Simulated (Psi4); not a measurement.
**B3LYP/def2-SVP run of C4H6 (cyclobutene)**

Aim: the vertical singlet–triplet gap of C4H6 (cyclobutene) at B3LYP/def2-SVP, from 2 runs. 

The results are computed with Psi4 1.11.

2 further runs of the same task are left out: 2 set aside as unsound or not needed.

**What was measured.**

From NIST CCCBDB, for the gas: dipole moment 0.13 D.

The runs below are set against these values where they give the same quantity.

**1. The structure to begin with**

C4H6: 10 atoms, total charge 0, spin state singlet. As SMILES, `C1=CCC1`. Geometry: relaxed at PBE0-D4/def2-TZVP.

Bond lengths: C1–C2 1.334 Å, C2–C3 1.508 Å, C1–C4 1.508 Å, C3–C4 1.558 Å, C1–H5 1.084 Å, C2–H6 1.084 Å, C3–H7 1.093 Å, C3–H8 1.094 Å, C4–H9 1.093 Å, C4–H10 1.094 Å. Some angles: C1–C2–C3 94.3°, C2–C1–C4 94.3°, C2–C3–C4 85.7°, C1–C4–C3 85.7°, C1–C2–H6 133.5°, C3–C2–H6 132.2°, C2–C1–H5 133.5°, C4–C1–H5 132.2°, C2–C3–H7 115.8°, C2–C3–H8 115.8°.

**2. A single-point energy at B3LYP/def2-SVP**

File input.json:

```json
{
 "schema_name": "qcschema_input",
 "schema_version": 1,
 "molecule": {
  "schema_name": "qcschema_molecule",
  "schema_version": 2,
  "symbols": ["C", "C", "C", "C", "H", "H", "H", "H", "H", "H"],
  "geometry": [-0.62360962, 1.90956825, -0.73019017, -2.06925011, 0.23016864, 0.47167564, 0.0296687, -1.67089584, 0.78442531, 1.71832797, 0.29101782, -0.6196412, -0.97585457, 3.76962567, -1.51348165, -4.03928959, 0.21070446, 1.03368019, -0.22449946, -3.46462388, -0.20919268, 0.59998804, -2.07095086, 2.72989836, 3.2830212, 1.04615238, 0.4988877, 2.45853369, -0.34770961, -2.44020334],
  "molecular_charge": 0,
  "molecular_multiplicity": 1,
  "fix_symmetry": "c1"
 },
 "driver": "energy",
 "model": {
  "method": "b3lyp",
  "basis": "def2-SVP"
 },
 "keywords": {
  "puream": true,
  "e_convergence": 1e-09,
  "d_convergence": 1e-08,
  "scf_type": "pk",
  "dft_radial_points": 99,
  "dft_spherical_points": 590
 }
}
```

Launch:

```
psi4 --qcschema input.json -n 1 --memory 1600MB
```

stdout:

```text
[...]
  Running in c1 symmetry.
[...]
  Nuclear repulsion =  113.694935762293468
[...]
  Multiplicity = 1
[...]
  Nalpha       = 15
  Nbeta        = 15
[...]
    Number of basis functions: 86
[...]
   @RKS iter   1:  -155.51011434054831    3.84513e-02   8.98056e-03 DIIS/ADIIS
[...]
   @RKS iter  10:  -155.86098111906378   -3.20597e-11   6.22374e-09 DIIS
[...]
    Orbital Energies [Eh]
    ---------------------
    Doubly Occupied:
       1A    -10.185184     2A    -10.185163     3A    -10.181915
       4A    -10.181199     5A     -0.854529     6A     -0.649817
       7A     -0.637596     8A     -0.508843     9A     -0.500569
      10A     -0.459881    11A     -0.385132    12A     -0.361104
      13A     -0.331347    14A     -0.320904    15A     -0.252501
[...]
  @RKS Final Energy:  -155.86098111906378
   => Energetics <=
    Nuclear Repulsion Energy =            113.6949357622934684
    One-Electron Energy =                -433.2099817679197145
    Two-Electron Energy =                 183.0013459001922627
    DFT Exchange-Correlation Energy =     -19.3472810136298001
    Empirical Dispersion Energy =           0.0000000000000000
    VV10 Nonlocal Energy =                  0.0000000000000000
    Total Energy =                       -155.8609811190637799
[...]
 Multipole Moments:
 ------------------------------------------------------------------------------------
     Multipole            Electronic (a.u.)      Nuclear  (a.u.)        Total (a.u.)
 ------------------------------------------------------------------------------------
 L = 1.  Multiply by 2.5417464519 to convert [e a0] to [Debye]
 Dipole X            :         -1.0626970            1.1099155            0.0472185
 Dipole Y            :          0.8422343           -0.8796648           -0.0374305
 Dipole Z            :         -0.1013068            0.1058212            0.0045145
 Magnitude           :                                                    0.0604236
[...]
```

The result, in JSON:

```text
{
 "driver": "energy",
 "model": {
  "method": "b3lyp",
  "basis": "def2-SVP"
 },
 "success": true,
 "return_result": -155.86098111906378,
 "properties": {
  "calcinfo_nbasis": 86,
  "calcinfo_nmo": 86,
  "calcinfo_nalpha": 15,
  "calcinfo_nbeta": 15,
  "calcinfo_natom": 10,
  "nuclear_repulsion_energy": 113.69493576229347,
  "return_energy": -155.86098111906378,
  "scf_one_electron_energy": -433.2099817679197,
  "scf_two_electron_energy": 183.00134590019226,
  "scf_xc_energy": -19.3472810136298,
  "scf_dipole_moment": [0.047218526964879715, -0.03743051998346292, 0.004514461243371737],
  "scf_total_energy": -155.86098111906378,
  "scf_iterations": 10
 }
}
```

Wall time 26 s (1 thread of Intel Xeon Platinum 8259CL at 2.50GHz (Skylake/Cascade Lake), shared host); peak memory 0.97 GiB.

**3. The triplet at the same level**

File c4h6.py:

```python
import psi4

psi4.set_memory(1600000000)
psi4.set_num_threads(1)
psi4.core.set_output_file('run.log', False)

mol = psi4.geometry("""
0 3
C     -0.330000     1.010500    -0.386400
C     -1.095000     0.121800     0.249600
C      0.015700    -0.884200     0.415100
C      0.909300     0.154000    -0.327900
H     -0.516400     1.994800    -0.800900
H     -2.137500     0.111500     0.547000
H     -0.118800    -1.833400    -0.110700
H      0.317500    -1.095900     1.444600
H      1.737300     0.553600     0.264000
H      1.301000    -0.184000    -1.291300
symmetry c1
""")

psi4.set_options({
    'basis': 'def2-SVP',
    'reference': 'uks',
    'puream': True,
    'e_convergence': 1e-09,
    'd_convergence': 1e-08,
    'scf_type': 'pk',
    'dft_radial_points': 99,
    'dft_spherical_points': 590,
    'maxiter': 200,
})

e, wfn = psi4.energy('B3LYP', molecule=mol, return_wfn=True)
print(f'B3LYP energy: {e:.10f} Eh')
```

Launch:

```
python c4h6.py
```

run.log:

```text
[...]
  Running in c1 symmetry.
[...]
  Nuclear repulsion =  113.694935757934644
[...]
  Multiplicity = 3
[...]
  Nalpha       = 16
  Nbeta        = 14
[...]
    Number of basis functions: 86
[...]
   @UKS iter   1:  -155.35295339515000    1.95612e-01   8.83140e-03 ADIIS/DIIS
[...]
   @UKS iter  11:  -155.69962792061540   -4.71800e-12   6.35412e-09 DIIS
[...]
   @S^2 Observed:                2.006898976E+00
[...]
    Orbital Energies [Eh]
    ---------------------
    Alpha Occupied:
       1A    -10.187449     2A    -10.187427     3A    -10.176858
       4A    -10.176231     5A     -0.874247     6A     -0.666593
       7A     -0.643847     8A     -0.515211     9A     -0.505079
      10A     -0.474611    11A     -0.393736    12A     -0.371016
      13A     -0.335983    14A     -0.324090    15A     -0.306767
      16A     -0.091614
    Alpha Virtual:
      17A      0.070661    18A      0.101788    19A      0.103669
      20A      0.106812    21A      0.130804    22A      0.167438
      23A      0.177080    24A      0.186668    25A      0.294879
[...]
  @UKS Final Energy:  -155.69962792061540
   => Energetics <=
    Nuclear Repulsion Energy =            113.6949357579346440
    One-Electron Energy =                -432.9660686232377884
    Two-Electron Energy =                 182.9623413322866838
    DFT Exchange-Correlation Energy =     -19.3908363875989522
    Empirical Dispersion Energy =           0.0000000000000000
    VV10 Nonlocal Energy =                  0.0000000000000000
    Total Energy =                       -155.6996279206153986
[...]
 Multipole Moments:
 ------------------------------------------------------------------------------------
     Multipole            Electronic (a.u.)      Nuclear  (a.u.)        Total (a.u.)
 ------------------------------------------------------------------------------------
 L = 1.  Multiply by 2.5417464519 to convert [e a0] to [Debye]
 Dipole X            :         -0.9840738            1.1099155            0.1258417
 Dipole Y            :          0.7799246           -0.8796648           -0.0997403
 Dipole Z            :         -0.0938191            0.1058212            0.0120021
 Magnitude           :                                                    0.1610227
[...]
```

On the terminal:

```text
B3LYP energy: -155.6996279206 Eh
```

Run time: 42 s. Hardware: 1 thread of Intel Xeon Platinum 8259CL at 2.50GHz (Skylake/Cascade Lake), shared host; peak memory 0.98 GiB.

**4. Summary of results**

Level: B3LYP/def2-SVP.

| quantity | value |
| --- | --- |
| singlet: total energy | -155.86098 Eh |
| singlet: dipole moment | 0.15 D |
| singlet: HOMO energy | -6.87 eV |
| singlet: LUMO energy | 0.46 eV |
| singlet: HOMO–LUMO gap | 7.33 eV |
| triplet: total energy | -155.69963 Eh |
| triplet: dipole moment | 0.41 D |
| triplet: HOMO energy (highest over α and β) | -2.49 eV |
| triplet: ⟨S²⟩ | 2.007 |
| vertical energy of the triplet above the singlet | 4.391 eV |

At this shape the triplet lies 4.39 eV (424 kJ/mol) above the singlet. At B3LYP/def2-SVP: Experiment gives 0.13 D for the dipole moment (NIST CCCBDB), so the computed value is 0.02 D (18 %) too high.
